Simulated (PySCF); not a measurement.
# BN (triplet): basis, grid and Hamiltonian, part 2 of 3

PySCF 2.14.0; each run moves one setting of the base script, with the edits that it forces. The steps go on from the part before.

### 5 Integration grid 0

Variant 3 changes integration grid: default → 0.

File input.py:

```python
from pyscf import gto, dft

mol = gto.M(
    atom='B 0 0 0; N 0 0 1.323',
    basis='aug-cc-pvdz',
    charge=0,
    spin=2,
    verbose=4,
)
mf = dft.ROKS(mol, xc='camb3lyp')
mf.grids.level = 0
mf.kernel()
mf.analyze()
print('orbital energies (hartree):', mf.mo_energy[..., max(0, mol.nelec[1]-3):mol.nelec[0]+3].round(4))
```

The run is started by

```bash
$ OMP_NUM_THREADS=1 python input.py
```

The program printed:

```text
PySCF version 2.14.0

[INPUT] verbose = 4
[INPUT] num. atoms = 2
[INPUT] num. electrons = 12
[INPUT] charge = 0
[INPUT] spin (= nelec alpha-beta = 2S) = 2
[INPUT] symmetry False subgroup None
[INPUT] Mole.unit = angstrom
[INPUT] Symbol           X                Y                Z      unit          X                Y                Z       unit  Magmom
[INPUT]  1 B      0.000000000000   0.000000000000   0.000000000000 AA    0.000000000000   0.000000000000   0.000000000000 Bohr   0.0
[INPUT]  2 N      0.000000000000   0.000000000000   1.323000000000 AA    0.000000000000   0.000000000000   2.500107662800 Bohr   0.0

nuclear repulsion = 13.9993971142857
number of shells = 16
number of NR pGTOs = 70
number of NR cGTOs = 46
basis = aug-cc-pvdz
ecp = {}

******** <class 'pyscf.dft.roks.ROKS'> ********
method = ROKS
initial guess = minao
damping factor = 0
level_shift factor = 0
DIIS = <class 'pyscf.scf.diis.CDIIS'>
diis_start_cycle = 1
diis_space = 8
diis_damp = 0
SCF conv_tol = 1e-09
SCF conv_tol_grad = None
SCF max_cycles = 50
direct_scf = True
direct_scf_tol = 1e-13
num. doubly occ = 5  num. singly occ = 2
XC library pyscf.dft.libxc version 7.0.0
    S. Lehtola, C. Steigemann, M. J.T. Oliveira, and M. A.L. Marques.,  SoftwareX 7, 1–5 (2018)
XC functionals = camb3lyp
    T. Yanai, D. P. Tew, and N. C. Handy.,  Chem. Phys. Lett. 393, 51 (2004)
radial grids:
    Treutler-Ahlrichs [JCP 102, 346 (1995); DOI:10.1063/1.469408] (M4) radial grids

becke partition: Becke, JCP 88, 2547 (1988); DOI:10.1063/1.454033
pruning grids: <function nwchem_prune>
grids dens level: 0
symmetrized grids: False
atomic radii adjust function: <function treutler_atomic_radii_adjust>
small_rho_cutoff = 0
Set gradient conv threshold to 3.16228e-05
tot grids = 2152
init E= -79.3601022649097
  HOMO = -0.231227398481251  LUMO = 0.012604275912799  gap/eV = 6.63500
cycle= 1 E= -79.338939082766  delta_E= 0.0212  |g|= 0.229  |ddm|= 1.15
  HOMO = -0.270763264784259  LUMO = 0.00839634440843018  gap/eV = 7.59632
cycle= 2 E= -79.2811515163731  delta_E= 0.0578  |g|= 0.483  |ddm|= 0.459
  HOMO = -0.273621032640413  LUMO = 0.0140165183377772  gap/eV = 7.82702
cycle= 3 E= -79.3672377067561  delta_E= -0.0861  |g|= 0.0661  |ddm|= 0.344
  HOMO = -0.257347277665922  LUMO = 0.0207604631087083  gap/eV = 7.56770
cycle= 4 E= -79.3692423105866  delta_E= -0.002  |g|= 0.03  |ddm|= 0.0542
  HOMO = -0.257275205847445  LUMO = 0.0208092572260891  gap/eV = 7.56706
cycle= 5 E= -79.3702122219002  delta_E= -0.00097  |g|= 0.00706  |ddm|= 0.0602
  HOMO = -0.25859446396994  LUMO = 0.0206858676823431  gap/eV = 7.59960
cycle= 6 E= -79.3702732861233  delta_E= -6.11e-05  |g|= 0.00118  |ddm|= 0.0182
  HOMO = -0.258362338002718  LUMO = 0.0208044082874984  gap/eV = 7.59651
cycle= 7 E= -79.370274277243  delta_E= -9.91e-07  |g|= 0.000154  |ddm|= 0.002
  HOMO = -0.258440696698578  LUMO = 0.0208070965514128  gap/eV = 7.59872
cycle= 8 E= -79.370274300492  delta_E= -2.32e-08  |g|= 2.13e-05  |ddm|= 0.00027
  HOMO = -0.258432642413561  LUMO = 0.0208098194075429  gap/eV = 7.59857
cycle= 9 E= -79.3702743014277  delta_E= -9.36e-10  |g|= 7.5e-06  |ddm|= 5.68e-05
  HOMO = -0.258432937934247  LUMO = 0.0208100367535082  gap/eV = 7.59859
Extra cycle  E= -79.3702743016387  delta_E= -2.11e-10  |g|= 7.13e-06  |ddm|= 2.52e-05
converged SCF energy = -79.3702743016387
**** SCF Summaries ****
Total Energy =                         -79.370274301638673
Nuclear Repulsion Energy =              13.999397114285713
One-electron Energy =                 -134.316715073169604
Two-electron Energy =                   40.947043657245210
Two-electron Coulomb Energy =           51.707341104791553
DFT Exchange-Correlation Energy =      -10.760297447546341
HOMO-LUMO gap [eV] =                     7.598588377601589
**** MO energy ****
                Roothaan           | alpha              | beta
MO #1   energy= -14.4491768703833  | -14.4565178454957  | -14.4418358952601  occ= 2
MO #2   energy= -6.9218780774423   | -6.9297320569539   | -6.91402409798216  occ= 2
MO #3   energy= -0.900233858605383 | -0.931951888507139 | -0.868515833446865 occ= 2
MO #4   energy= -0.448857792769355 | -0.472306455632012 | -0.425408752349806 occ= 2
MO #5   energy= -0.379987792717944 | -0.39119793902196  | -0.368777646276263 occ= 2
MO #6   energy= -0.285233042216099 | -0.433598794038535 | -0.136867723380894 occ= 1
MO #7   energy= -0.258432937934247 | -0.40355787610763  | -0.113308192490357 occ= 1
MO #8   energy= 0.0208100367535082 | 0.00559452037982591 | 0.0360257689626885 occ= 0
MO #9   energy= 0.0218413950079477 | 0.0157004966713183 | 0.0279822931268683 occ= 0
MO #10  energy= 0.0367201421250516 | 0.0351418444916037 | 0.038298363524187  occ= 0
MO #11  energy= 0.0411118336981589 | 0.04054588150855   | 0.0416777524130572 occ= 0
MO #12  energy= 0.0676325456151168 | 0.0481339622884731 | 0.0871312289795102 occ= 0
MO #13  energy= 0.0680171324576698 | 0.059028488882539  | 0.0770057758971172 occ= 0
MO #14  energy= 0.152717251532795  | 0.151209182455517  | 0.154225325544174  occ= 0
MO #15  energy= 0.164797913030636  | 0.161983166497281  | 0.167612720523414  occ= 0
MO #16  energy= 0.167958892372228  | 0.167670695449083  | 0.168247089277508  occ= 0
MO #17  energy= 0.187620279530927  | 0.183423234670881  | 0.191817319446402  occ= 0
MO #18  energy= 0.211763683408425  | 0.211217452166873  | 0.21230991463932   occ= 0
MO #19  energy= 0.212394725388585  | 0.211868744668824  | 0.212920704159534  occ= 0
MO #20  energy= 0.279243292630972  | 0.273719738051902  | 0.284766842049634  occ= 0
MO #21  energy= 0.305725870241776  | 0.298768488249569  | 0.312683302270591  occ= 0
MO #22  energy= 0.308990320318109  | 0.307665169239869  | 0.310315471386706  occ= 0
MO #23  energy= 0.390683560477012  | 0.385988998134133  | 0.395378107860004  occ= 0
MO #24  energy= 0.418874211322841  | 0.410070147240649  | 0.427678233101347  occ= 0
MO #25  energy= 0.424157607635054  | 0.419345444985061  | 0.428969770302734  occ= 0
MO #26  energy= 0.5787801120907    | 0.54989140307496   | 0.607668788757755  occ= 0
MO #27  energy= 0.642909793048643  | 0.631901925855553  | 0.653917655501147  occ= 0
MO #28  energy= 0.654692110539691  | 0.646283788928026  | 0.663100432151161  occ= 0
MO #29  energy= 0.656558467794459  | 0.650485606090802  | 0.662631326754691  occ= 0
MO #30  energy= 0.771137660767598  | 0.754580704700434  | 0.787694635561948  occ= 0
MO #31  energy= 0.780061147306706  | 0.772457787325639  | 0.787664507284701  occ= 0
MO #32  energy= 0.929403008789637  | 0.914082437243457  | 0.944723579743357  occ= 0
MO #33  energy= 0.929711793391845  | 0.913979241920785  | 0.945444342036561  occ= 0
MO #34  energy= 0.959822874796377  | 0.948624550891245  | 0.971021199120417  occ= 0
MO #35  energy= 1.05772225607284   | 1.02717220599646   | 1.08827232986435   occ= 0
MO #36  energy= 1.06673215749717   | 1.05441870201794   | 1.07904561299517   occ= 0
MO #37  energy= 1.19575949967958   | 1.17662898377347   | 1.2148900187992    occ= 0
MO #38  energy= 1.20595141579092   | 1.19595295276949   | 1.2159498788106    occ= 0
MO #39  energy= 1.34377232793029   | 1.32381228561029   | 1.36373236644545   occ= 0
MO #40  energy= 1.49458964672986   | 1.48421813972734   | 1.50496115221369   occ= 0
MO #41  energy= 2.00604122268464   | 1.99113768724621   | 2.0209447581864    occ= 0
MO #42  energy= 2.29083507844363   | 2.26743294942346   | 2.31423720750062   occ= 0
MO #43  energy= 2.29595695831809   | 2.27139688676516   | 2.3205170297173    occ= 0
MO #44  energy= 2.35861072207552   | 2.33102110716808   | 2.38620033995986   occ= 0
MO #45  energy= 2.37377393621628   | 2.36492765477151   | 2.38262021766155   occ= 0
MO #46  energy= 2.72872479230836   | 2.71186814272695   | 2.74558144185521   occ= 0
 ** Mulliken pop on meta-lowdin orthogonal AOs  **
 ** Mulliken pop  **
pop of  0 B 1s            1.99969
pop of  0 B 2s            1.08309
pop of  0 B 3s            0.00723
pop of  0 B 4s            0.00045
pop of  0 B 2px           0.30594
pop of  0 B 2py           0.63563
pop of  0 B 2pz           0.71080
pop of  0 B 3px           0.00152
pop of  0 B 3py           0.00123
pop of  0 B 3pz           0.01910
pop of  0 B 4px           0.00001
pop of  0 B 4py           0.00000
pop of  0 B 4pz           0.00020
pop of  0 B 3dxy          0.00001
pop of  0 B 3dyz          0.00603
pop of  0 B 3dz^2         0.00247
pop of  0 B 3dxz          0.00271
pop of  0 B 3dx2-y2       0.00004
pop of  0 B 4dxy          0.00000
pop of  0 B 4dyz          0.00013
pop of  0 B 4dz^2         0.00024
pop of  0 B 4dxz          0.00001
pop of  0 B 4dx2-y2       0.00000
pop of  1 N 1s            1.99993
pop of  1 N 2s            1.62601
pop of  1 N 3s            0.01703
pop of  1 N 4s            0.00177
pop of  1 N 2px           0.73958
pop of  1 N 2py           1.30186
pop of  1 N 2pz           1.51931
pop of  1 N 3px           0.00008
pop of  1 N 3py           0.00063
pop of  1 N 3pz           0.00144
pop of  1 N 4px           0.00009
pop of  1 N 4py           0.00001
pop of  1 N 4pz           0.00027
pop of  1 N 3dxy          0.00001
pop of  1 N 3dyz          0.00253
pop of  1 N 3dz^2         0.01034
pop of  1 N 3dxz          0.00186
pop of  1 N 3dx2-y2       0.00003
pop of  1 N 4dxy          0.00000
pop of  1 N 4dyz          0.00013
pop of  1 N 4dz^2         0.00053
pop of  1 N 4dxz          0.00002
pop of  1 N 4dx2-y2       0.00000
 ** Mulliken atomic charges  **
charge of    0B =      0.22345
charge of    1N =     -0.22345
Dipole moment(X, Y, Z, Debye):  0.00000, -0.00000, -2.27332
orbital energies (hartree): [-0.9002 -0.4489 -0.38   -0.2852 -0.2584  0.0208  0.0218  0.0367]
```

It took 1.2 s on 1 thread of Arm Neoverse V2, shared host.

The integration grid (0) was meant as a poor choice, so the numbers below may not describe BN (triplet) as the base run means it. This run: E(SCF) = -79.370274 Eh (+0.2256 eV from the base), 9 cycles, μ = 2.27 D.

### 6 Cartesian functions on

Variant 4 changes Cartesian functions: off → on.

File input.py:

```python
from pyscf import gto, dft

mol = gto.M(
    atom='B 0 0 0; N 0 0 1.323',
    basis='aug-cc-pvdz',
    charge=0,
    spin=2,
    cart=True,
    verbose=4,
)
mf = dft.ROKS(mol, xc='camb3lyp')
mf.kernel()
mf.analyze()
print('orbital energies (hartree):', mf.mo_energy[..., max(0, mol.nelec[1]-3):mol.nelec[0]+3].round(4))
```

The run is started by

```bash
$ OMP_NUM_THREADS=1 python input.py
```

The program printed:

```text
PySCF version 2.14.0

[INPUT] verbose = 4
[INPUT] num. atoms = 2
[INPUT] num. electrons = 12
[INPUT] charge = 0
[INPUT] spin (= nelec alpha-beta = 2S) = 2
[INPUT] symmetry False subgroup None
[INPUT] Mole.unit = angstrom
[INPUT] Cartesian GTO integrals (6d 10f)
[INPUT] Symbol           X                Y                Z      unit          X                Y                Z       unit  Magmom
[INPUT]  1 B      0.000000000000   0.000000000000   0.000000000000 AA    0.000000000000   0.000000000000   0.000000000000 Bohr   0.0
[INPUT]  2 N      0.000000000000   0.000000000000   1.323000000000 AA    0.000000000000   0.000000000000   2.500107662800 Bohr   0.0

nuclear repulsion = 13.9993971142857
number of shells = 16
number of NR pGTOs = 74
number of NR cGTOs = 50
basis = aug-cc-pvdz
ecp = {}

******** <class 'pyscf.dft.roks.ROKS'> ********
method = ROKS
initial guess = minao
damping factor = 0
level_shift factor = 0
DIIS = <class 'pyscf.scf.diis.CDIIS'>
diis_start_cycle = 1
diis_space = 8
diis_damp = 0
SCF conv_tol = 1e-09
SCF conv_tol_grad = None
SCF max_cycles = 50
direct_scf = True
direct_scf_tol = 1e-13
num. doubly occ = 5  num. singly occ = 2
XC library pyscf.dft.libxc version 7.0.0
    S. Lehtola, C. Steigemann, M. J.T. Oliveira, and M. A.L. Marques.,  SoftwareX 7, 1–5 (2018)
XC functionals = camb3lyp
    T. Yanai, D. P. Tew, and N. C. Handy.,  Chem. Phys. Lett. 393, 51 (2004)
radial grids:
    Treutler-Ahlrichs [JCP 102, 346 (1995); DOI:10.1063/1.469408] (M4) radial grids

becke partition: Becke, JCP 88, 2547 (1988); DOI:10.1063/1.454033
pruning grids: <function nwchem_prune>
grids dens level: 3
symmetrized grids: False
atomic radii adjust function: <function treutler_atomic_radii_adjust>
small_rho_cutoff = 0
Set gradient conv threshold to 3.16228e-05
tot grids = 27952
init E= -79.3701238918657
  HOMO = -0.231764800489013  LUMO = 0.0125594501975982  gap/eV = 6.64840
cycle= 1 E= -79.3499084044481  delta_E= 0.0202  |g|= 0.229  |ddm|=  1.1
  HOMO = -0.270338621022889  LUMO = 0.00870962048315177  gap/eV = 7.59329
cycle= 2 E= -79.2921931740269  delta_E= 0.0577  |g|= 0.488  |ddm|= 0.477
  HOMO = -0.273123928629202  LUMO = 0.0141197627734948  gap/eV = 7.81630
cycle= 3 E= -79.3778993889336  delta_E= -0.0857  |g|= 0.064  |ddm|= 0.344
  HOMO = -0.256916339634821  LUMO = 0.0206340349326419  gap/eV = 7.55253
cycle= 4 E= -79.3798247327822  delta_E= -0.00193  |g|= 0.0287  |ddm|= 0.0561
  HOMO = -0.256994160839202  LUMO = 0.0206059307725364  gap/eV = 7.55388
cycle= 5 E= -79.3807702800849  delta_E= -0.000946  |g|= 0.00725  |ddm|= 0.0622
  HOMO = -0.258282316250524  LUMO = 0.0205242624509347  gap/eV = 7.58671
cycle= 6 E= -79.3808334248121  delta_E= -6.31e-05  |g|= 0.00134  |ddm|= 0.018
  HOMO = -0.258083066821358  LUMO = 0.0206265407011198  gap/eV = 7.58407
cycle= 7 E= -79.3808344209757  delta_E= -9.96e-07  |g|= 0.000137  |ddm|= 0.0021
  HOMO = -0.258148709433309  LUMO = 0.0206337298132057  gap/eV = 7.58606
cycle= 8 E= -79.3808344490683  delta_E= -2.81e-08  |g|= 2.63e-05  |ddm|= 0.000453
  HOMO = -0.258144304344734  LUMO = 0.020635813846299  gap/eV = 7.58599
cycle= 9 E= -79.3808344499738  delta_E= -9.06e-10  |g|= 6.39e-06  |ddm|= 0.000103
  HOMO = -0.258144293121898  LUMO = 0.0206361500192651  gap/eV = 7.58600
Extra cycle  E= -79.3808344500284  delta_E= -5.46e-11  |g|= 6.48e-06  |ddm|= 3.37e-05
converged SCF energy = -79.3808344500284
**** SCF Summaries ****
Total Energy =                         -79.380834450028416
Nuclear Repulsion Energy =              13.999397114285713
One-electron Energy =                 -134.321523264702535
Two-electron Energy =                   40.941291700388405
Two-electron Coulomb Energy =           51.700660695038486
DFT Exchange-Correlation Energy =      -10.759368994650082
HOMO-LUMO gap [eV] =                     7.586002253140851
**** MO energy ****
                Roothaan           | alpha              | beta
MO #1   energy= -14.452904297023   | -14.4606086427542  | -14.4451999512893  occ= 2
MO #2   energy= -6.92594777146288  | -6.9341026553322   | -6.91779288755283  occ= 2
MO #3   energy= -0.900582690296617 | -0.932087487027422 | -0.869077898533078 occ= 2
MO #4   energy= -0.448944936826331 | -0.472372302544159 | -0.425517141109756 occ= 2
MO #5   energy= -0.379619053843284 | -0.390740662560318 | -0.368497445125667 occ= 2
MO #6   energy= -0.285138674880471 | -0.433055669753651 | -0.137222086036703 occ= 1
MO #7   energy= -0.258144293121898 | -0.402602496617463 | -0.113686351994112 occ= 1
MO #8   energy= 0.0206361500192651 | 0.00589103015528102 | 0.0353814611388756 occ= 0
MO #9   energy= 0.0217866586370167 | 0.0158484603897493 | 0.0277248568803211 occ= 0
MO #10  energy= 0.0348201271140283 | 0.0334902493076821 | 0.0361499960960799 occ= 0
MO #11  energy= 0.0407498956875457 | 0.0403133970650326 | 0.0411863258776625 occ= 0
MO #12  energy= 0.0674618833166505 | 0.0480125139026991 | 0.0869113535247645 occ= 0
MO #13  energy= 0.0680129060416796 | 0.0590673908254361 | 0.076958421256823  occ= 0
MO #14  energy= 0.134670890308382  | 0.134020731337862  | 0.135321059842227  occ= 0
MO #15  energy= 0.164667521210839  | 0.161808668595003  | 0.167526432726017  occ= 0
MO #16  energy= 0.167706566023982  | 0.167423207680238  | 0.167989924367243  occ= 0
MO #17  energy= 0.18494311164698   | 0.181891817560637  | 0.187994406768418  occ= 0
MO #18  energy= 0.21170104022281   | 0.211139071879971  | 0.212263008565668  occ= 0
MO #19  energy= 0.21216345474094   | 0.211606496149122  | 0.212720413346047  occ= 0
MO #20  energy= 0.245562485246246  | 0.239006285721074  | 0.252118633424633  occ= 0
MO #21  energy= 0.295749001716231  | 0.293614313493802  | 0.29788367442246   occ= 0
MO #22  energy= 0.305719458886925  | 0.298866725116037  | 0.312572241738073  occ= 0
MO #23  energy= 0.309004456559359  | 0.307740264320622  | 0.310268648798041  occ= 0
MO #24  energy= 0.4187540415688    | 0.410389723285023  | 0.42711832312665   occ= 0
MO #25  energy= 0.422145018622645  | 0.416646470005685  | 0.42764356620825   occ= 0
MO #26  energy= 0.424151625601852  | 0.419615985434237  | 0.428687265769409  occ= 0
MO #27  energy= 0.596084223064526  | 0.578598107821679  | 0.613570332968973  occ= 0
MO #28  energy= 0.654320781885129  | 0.645941313797606  | 0.662700249972724  occ= 0
MO #29  energy= 0.654413252790641  | 0.646134538165816  | 0.662691967159355  occ= 0
MO #30  energy= 0.770877702087051  | 0.754524376643611  | 0.787231040214134  occ= 0
MO #31  energy= 0.779891682998485  | 0.77237913890819   | 0.787404227088771  occ= 0
MO #32  energy= 0.808913367792428  | 0.798463669820253  | 0.819363058030867  occ= 0
MO #33  energy= 0.872972200682578  | 0.85906354308267   | 0.886880852584973  occ= 0
MO #34  energy= 0.929681532788344  | 0.914395252919209  | 0.944967812657727  occ= 0
MO #35  energy= 0.930096740998413  | 0.914577639394034  | 0.945615839383304  occ= 0
MO #36  energy= 1.02621237484024   | 1.0139935815951    | 1.0384311689133    occ= 0
MO #37  energy= 1.05815381621949   | 1.02782775552189   | 1.08847990369979   occ= 0
MO #38  energy= 1.06735020676633   | 1.05504563552417   | 1.07965477800846   occ= 0
MO #39  energy= 1.19573023518926   | 1.17688867063078   | 1.21457180304537   occ= 0
MO #40  energy= 1.20601193110991   | 1.19615564654827   | 1.21586821567155   occ= 0
MO #41  energy= 1.37571337007865   | 1.35734454648222   | 1.39408218701836   occ= 0
MO #42  energy= 1.63812484214505   | 1.6238135590272    | 1.65243612475751   occ= 0
MO #43  energy= 2.2911567551885    | 2.26806573687938   | 2.31424777349763   occ= 0
MO #44  energy= 2.29257028538669   | 2.26780402736228   | 2.31733654326039   occ= 0
MO #45  energy= 2.3584567809027    | 2.33108103321204   | 2.38583252856043   occ= 0
MO #46  energy= 2.37369408116277   | 2.3648876128542    | 2.38250054947133   occ= 0
MO #47  energy= 2.68479670735112   | 2.67118411419354   | 2.69840930054721   occ= 0
MO #48  energy= 2.9354193790689    | 2.92129247449783   | 2.94954628357973   occ= 0
MO #49  energy= 3.02838058632354   | 3.01345979013265   | 3.0433013821049    occ= 0
MO #50  energy= 6.4040366233873    | 6.39284399932774   | 6.41522924744078   occ= 0
 ** Mulliken pop on meta-lowdin orthogonal AOs  **
 ** Mulliken pop  **
pop of  0  B 1s           1.99967
pop of  0  B 2s           1.08462
pop of  0  B 3s           0.00526
pop of  0  B 4s           0.00023
pop of  0  B 2px          0.45380
pop of  0  B 2py          0.48874
pop of  0  B 2pz          0.70897
pop of  0  B 3px          0.00136
pop of  0  B 3py          0.00133
pop of  0  B 3pz          0.01600
pop of  0  B 4px          0.00001
pop of  0  B 4py          0.00001
pop of  0  B 4pz          0.00020
pop of  0  B 3dxx         0.00060
pop of  0  B 3dxy         0.00005
pop of  0  B 3dxz         0.00421
pop of  0  B 3dyy         0.00060
pop of  0  B 3dyz         0.00457
pop of  0  B 3dzz         0.00140
pop of  0  B 4dxx         0.00161
pop of  0  B 4dxy         0.00000
pop of  0  B 4dxz         0.00007
pop of  0  B 4dyy         0.00160
pop of  0  B 4dyz         0.00008
pop of  0  B 4dzz         0.00157
pop of  1  N 1s           1.99991
pop of  1  N 2s           1.62659
pop of  1  N 3s           0.01028
pop of  1  N 4s           0.00174
pop of  1  N 2px          0.99054
pop of  1  N 2py          1.04992
pop of  1  N 2pz          1.51862
pop of  1  N 3px          0.00035
pop of  1  N 3py          0.00041
pop of  1  N 3pz          0.00166
pop of  1  N 4px          0.00005
pop of  1  N 4py          0.00004
pop of  1  N 4pz          0.00095
pop of  1  N 3dxx         0.00192
pop of  1  N 3dxy         0.00003
pop of  1  N 3dxz         0.00214
pop of  1  N 3dyy         0.00191
pop of  1  N 3dyz         0.00221
pop of  1  N 3dzz         0.00334
pop of  1  N 4dxx         0.00382
pop of  1  N 4dxy         0.00000
pop of  1  N 4dxz         0.00007
pop of  1  N 4dyy         0.00380
pop of  1  N 4dyz         0.00008
pop of  1  N 4dzz         0.00304
 ** Mulliken atomic charges  **
charge of    0B =      0.22344
charge of    1N =     -0.22344
Dipole moment(X, Y, Z, Debye): -0.00000, -0.00000, -2.27201
orbital energies (hartree): [-0.9006 -0.4489 -0.3796 -0.2851 -0.2581  0.0206  0.0218  0.0348]
```

Wall time 2.3 s (1 thread of Arm Neoverse V2, shared host).

Outcome: E(SCF) = -79.380834 Eh (-0.0618 eV from the base), 9 cycles, μ = 2.27 D.

[end of part 2 of 3]
